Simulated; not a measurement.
# AlSiH₅ (singlet): wave-function methods side by side at distance Al1–H4 along a hydrogen transfer = 2.161 Å, cc-pVDZ, part 2 of 2

Gaussian basis; cc-pVDZ, core rule «outside noble gas», up to 10 orbitals frozen.

## Step 9: CASSCF and MRCISD+Q, 2 electrons in 2 orbitals

Contents of in.yaml:

```yaml
crystal:
  periodic: [false, false, false]
  atoms:
    - {symbol: Al, position_ang: [-1.948736, 0.029322, 0.000000]}
    - {symbol: H, position_ang: [-2.741660, 1.402706, 0.000000]}
    - {symbol: H, position_ang: [-2.741660, -1.344062, 0.000000]}
    - {symbol: H, position_ang: [0.212264, 0.029322, 0.000000]}
    - {symbol: Si, position_ang: [1.882264, 0.029322, 0.000000]}
    - {symbol: H, position_ang: [2.494444, -0.844962, 1.090012]}
    - {symbol: H, position_ang: [2.494444, -0.844962, -1.090012]}
basis:
  gaussian: {orbitals: cc-pVDZ}
correlation: {method: fic_mrcisd_q, electrons: outside_noble_gas, active_space: {window: {electrons: 2, orbitals: 2}}}
```

The run is started by

```bash
$ dft run in.yaml --threads 1 --pin off --events-out ev --progress --plain --max-ram 2393MiB
```

What it wrote:

```text
Functional definition: HF
  name "HF"
  cite "Fock, Z. Phys. 61, 126 (1930) doi:10.1007/BF01340294"
  parent pbe
  exchange = exact_x
  correlation = 0
578 factors; integrals over basis functions are off by at most 1.3e-3 eV
mean field evaluation 1: about -14518.7006 eV, gradient 1.4e1 eV
mean field evaluation 2: about -14518.7026 eV, gradient 1.4e1 eV
mean field evaluation 4: about -14520.0619 eV, gradient 1.4e0 eV
mean field evaluation 8: about -14520.0841 eV, gradient 7.4e-4 eV
mean field evaluation 16: about -14519.7564 eV, gradient 3.9e0 eV
mean field -14520.08409990 eV, -533.6032486048 hartree, gradient 2.7e-6 eV, S^2 0.000000; 1 other end points of the search recorded, 0 dependent functions left out; unrestricted orbitals would lower it
reference -14520.08409990 eV, -533.6032486048 hartree; 16, 16 occupied and 45, 45 virtual orbitals, 578 factors
state -14520.81637477 eV, -533.6301592098 hartree
contracted CI cycle   1: correlation 0.00000000 eV, 0.0000000000 hartree, residual 1.71e1 eV
contracted CI cycle   2: correlation -5.11800324 eV, -0.1880831501 hartree, residual 2.42e0 eV
contracted CI cycle   3: correlation -5.24508709 eV, -0.1927533954 hartree, residual 6.06e-1 eV
contracted CI cycle   4: correlation -5.25334001 eV, -0.1930566845 hartree, residual 1.69e-1 eV
contracted CI cycle   5: correlation -5.25403710 eV, -0.1930823021 hartree, residual 5.54e-2 eV
contracted CI cycle   6: correlation -5.25410761 eV, -0.1930848935 hartree, residual 1.73e-2 eV
contracted CI cycle   7: correlation -5.25411483 eV, -0.1930851586 hartree, residual 5.32e-3 eV
contracted CI cycle   8: correlation -5.25411547 eV, -0.1930851823 hartree, residual 1.62e-3 eV
state -14520.81637477 eV, -533.6301592098 hartree; corrected -14526.68609980 eV, -533.8458676263 hartree
Total energy: -14526.68609980 eV, -533.8458676263 hartree
```

Run time: 1 s. Hardware: 1 thread of AMD EPYC 9R45, shared host.

From the report: 4 determinants; active occupations 1.77, 0.23.

## Step 10: CASSCF and NEVPT2, 2 electrons in 2 orbitals

Edit in.yaml of step 9 so:

```diff
@@ -12,2 +12,2 @@
   gaussian: {orbitals: cc-pVDZ}
-correlation: {method: fic_mrcisd_q, electrons: outside_noble_gas, active_space: {window: {electrons: 2, orbitals: 2}}}
+correlation: {method: sc_nevpt2, electrons: outside_noble_gas, active_space: {window: {electrons: 2, orbitals: 2}}}
```

The command is unchanged.

What it wrote:

```text
Functional definition: HF
  name "HF"
  cite "Fock, Z. Phys. 61, 126 (1930) doi:10.1007/BF01340294"
  parent pbe
  exchange = exact_x
  correlation = 0
578 factors; integrals over basis functions are off by at most 1.3e-3 eV
mean field evaluation 1: about -14518.7006 eV, gradient 1.4e1 eV
mean field evaluation 2: about -14518.7026 eV, gradient 1.4e1 eV
mean field evaluation 4: about -14520.0619 eV, gradient 1.4e0 eV
mean field evaluation 8: about -14520.0841 eV, gradient 7.4e-4 eV
mean field evaluation 16: about -14519.7564 eV, gradient 3.9e0 eV
mean field -14520.08409990 eV, -533.6032486048 hartree, gradient 2.7e-6 eV, S^2 0.000000; 1 other end points of the search recorded, 0 dependent functions left out; unrestricted orbitals would lower it
reference -14520.08409990 eV, -533.6032486048 hartree; 16, 16 occupied and 45, 45 virtual orbitals, 578 factors
state -14520.81637477 eV, -533.6301592098 hartree
state -14520.81637477 eV, -533.6301592098 hartree; corrected -14525.30915029 eV, -533.7952656648 hartree
Total energy: -14525.30915029 eV, -533.7952656648 hartree
```

It took 0.84 s on 1 thread of AMD EPYC 9R45, shared host.

From the report: 4 determinants; active occupations 1.77, 0.23.

## Step 11: CASSCF and MRCISD+Q, 8 electrons in 8 orbitals

Edit in.yaml of step 10 so:

```diff
@@ -12,2 +12,2 @@
   gaussian: {orbitals: cc-pVDZ}
-correlation: {method: sc_nevpt2, electrons: outside_noble_gas, active_space: {window: {electrons: 2, orbitals: 2}}}
+correlation: {method: fic_mrcisd_q, electrons: outside_noble_gas, active_space: {window: {electrons: 8, orbitals: 8}}}
```

Same command.

What it wrote:

```text
Functional definition: HF
  name "HF"
  cite "Fock, Z. Phys. 61, 126 (1930) doi:10.1007/BF01340294"
  parent pbe
  exchange = exact_x
  correlation = 0
578 factors; integrals over basis functions are off by at most 1.3e-3 eV
mean field evaluation 1: about -14518.7006 eV, gradient 1.4e1 eV
mean field evaluation 2: about -14518.7026 eV, gradient 1.4e1 eV
mean field evaluation 4: about -14520.0619 eV, gradient 1.4e0 eV
mean field evaluation 8: about -14520.0841 eV, gradient 7.4e-4 eV
mean field evaluation 16: about -14519.7564 eV, gradient 3.9e0 eV
mean field -14520.08409990 eV, -533.6032486048 hartree, gradient 2.7e-6 eV, S^2 0.000000; 1 other end points of the search recorded, 0 dependent functions left out; unrestricted orbitals would lower it
reference -14520.08409990 eV, -533.6032486048 hartree; 16, 16 occupied and 45, 45 virtual orbitals, 578 factors
state -14522.14239543 eV, -533.6788895703 hartree
contracted CI cycle   1: correlation 0.00000000 eV, 0.0000000000 hartree, residual 1.52e1 eV
contracted CI cycle   2: correlation -4.01241575 eV, -0.1474535590 hartree, residual 2.86e0 eV
contracted CI cycle   3: correlation -4.16021573 eV, -0.1528851080 hartree, residual 6.95e-1 eV
contracted CI cycle   4: correlation -4.16942523 eV, -0.1532235510 hartree, residual 1.89e-1 eV
contracted CI cycle   5: correlation -4.17015508 eV, -0.1532503725 hartree, residual 6.19e-2 eV
contracted CI cycle   6: correlation -4.17024025 eV, -0.1532535025 hartree, residual 2.38e-2 eV
contracted CI cycle   7: correlation -4.17025257 eV, -0.1532539552 hartree, residual 8.61e-3 eV
contracted CI cycle   8: correlation -4.17025396 eV, -0.1532540062 hartree, residual 2.71e-3 eV
contracted CI cycle   9: correlation -4.17025409 eV, -0.1532540109 hartree, residual 9.70e-4 eV
state -14522.14239543 eV, -533.6788895703 hartree; corrected -14526.70059406 eV, -533.8464002804 hartree
Total energy: -14526.70059406 eV, -533.8464002804 hartree
```

Run time: 4.9 s. Hardware: 1 thread of AMD EPYC 9R45, shared host.

From the report: 2,500 determinants; active occupations 1.98, 1.97, 1.97, 1.78, 0.22, 0.03, 0.03, 0.02.

## Step 12: CASSCF and NEVPT2, 8 electrons in 8 orbitals

Edit in.yaml of step 11 so:

```diff
@@ -12,2 +12,2 @@
   gaussian: {orbitals: cc-pVDZ}
-correlation: {method: fic_mrcisd_q, electrons: outside_noble_gas, active_space: {window: {electrons: 8, orbitals: 8}}}
+correlation: {method: sc_nevpt2, electrons: outside_noble_gas, active_space: {window: {electrons: 8, orbitals: 8}}}
```

The command is unchanged.

What it wrote:

```text
Functional definition: HF
  name "HF"
  cite "Fock, Z. Phys. 61, 126 (1930) doi:10.1007/BF01340294"
  parent pbe
  exchange = exact_x
  correlation = 0
578 factors; integrals over basis functions are off by at most 1.3e-3 eV
mean field evaluation 1: about -14518.7006 eV, gradient 1.4e1 eV
mean field evaluation 2: about -14518.7026 eV, gradient 1.4e1 eV
mean field evaluation 4: about -14520.0619 eV, gradient 1.4e0 eV
mean field evaluation 8: about -14520.0841 eV, gradient 7.4e-4 eV
mean field evaluation 16: about -14519.7564 eV, gradient 3.9e0 eV
mean field -14520.08409990 eV, -533.6032486048 hartree, gradient 2.7e-6 eV, S^2 0.000000; 1 other end points of the search recorded, 0 dependent functions left out; unrestricted orbitals would lower it
reference -14520.08409990 eV, -533.6032486048 hartree; 16, 16 occupied and 45, 45 virtual orbitals, 578 factors
state -14522.14239543 eV, -533.6788895703 hartree
state -14522.14239543 eV, -533.6788895703 hartree; corrected -14525.40941595 eV, -533.7989503600 hartree
Total energy: -14525.40941595 eV, -533.7989503600 hartree
```

Wall time 4.1 s (1 thread of AMD EPYC 9R45, shared host).

From the report: 2,500 determinants; active occupations 1.98, 1.97, 1.97, 1.78, 0.22, 0.03, 0.03, 0.02.

## Step 13: The ladder

The yardstick is RCCSDT(Q), where the cluster series has nearly closed. Rows without a time come out of other runs: HF, MP2 and CCSD of CCSD(T), CCSDT of CCSDT(Q), CASSCF and MRCISD of the multireference runs.

Differences are taken before rounding.

```tsv
method	energy from the lowest RHF (meV)	from RCCSDT(Q) (meV)	time
RHF	0.0	+6654.2	
UHF	-496.5	+6157.6	
RMP2	-4978.9	+1675.2	
UMP2	-4898.4	+1755.8	
CISD	-5693.2	+960.9	0.99 s
RCCSD	-6372.3	+281.8	
UCCSD	-6333.9	+320.3	
RCCSD(T)	-6581.7	+72.5	0.66 s
UCCSD(T)	-6506.6	+147.5	3.5 s
BCCD(T)	-6579.1	+75.0	0.78 s
RCCSDT	-6637.7	+16.5	
UCCSDT	-6628.2	+26.0	
RCCSDT(Q)	-6654.2	0	9.5 s
UCCSDT(Q)	-6653.1	+1.1	42 s
CASSCF pair	-732.3	+5921.9	
NEVPT2 pair	-5225.1	+1429.1	0.84 s
MRCISD pair	-5986.4	+667.8	
MRCISD+Q pair	-6602.0	+52.2	1 s
CASSCF frontier	-2058.3	+4595.9	
NEVPT2 frontier	-5325.3	+1328.8	4.1 s
MRCISD frontier	-6228.5	+425.6	
MRCISD+Q frontier	-6616.5	+37.7	4.9 s
```

Among the levels timed on like hardware and quicker than the yardstick, those that no quicker one beats, quickest first: RCCSD(T) (0.66 s, +72.5 meV); MRCISD+Q pair (1 s, +52.2 meV); MRCISD+Q frontier (4.9 s, +37.7 meV).

## Step 14: Results

This closing draws on all 2 parts.

| quantity | value |
| --- | --- |
| RCCSDT(Q) below the RHF energy | -6.6542 eV |
| RMP2 from RCCSDT(Q) | +1675.2 meV |
| UMP2 from RCCSDT(Q) | +1755.8 meV |
| RCCSD from RCCSDT(Q) | +281.8 meV |
| RCCSD(T) from RCCSDT(Q) | +72.5 meV |
| UCCSD(T) from RCCSDT(Q) | +147.5 meV |
| UCCSDT(Q) from RCCSDT(Q) | +1.1 meV |
| NEVPT2 pair from RCCSDT(Q) | +1429.1 meV |
| MRCISD+Q pair from RCCSDT(Q) | +52.2 meV |
| NEVPT2 frontier from RCCSDT(Q) | +1328.8 meV |
| levels within 1 kcal/mol (43 meV) | RCCSDT, UCCSDT, UCCSDT(Q), MRCISD+Q frontier |
| T1 diagnostic | 0.032 |

In words: RCCSD(T) lands +72.5 meV from the yardstick (1.1 % of the correlation energy). CCSD(T) misses by +72.5 meV on the restricted determinant and by +147.5 meV on the unrestricted one; the two need not hold the same state or core. Of the multireference levels listed MRCISD+Q frontier comes nearest in total energy (+37.7 meV), which doesn't show that its space is the better one. These misses are within one basis, not against nature.

For cost: MRCISD+Q frontier gets within 37.7 meV in 4.9 s, where RCCSDT(Q) took 9.5 s; the quickest level in the cost chart, RCCSD(T), takes 0.66 s and misses by 72.5 meV.
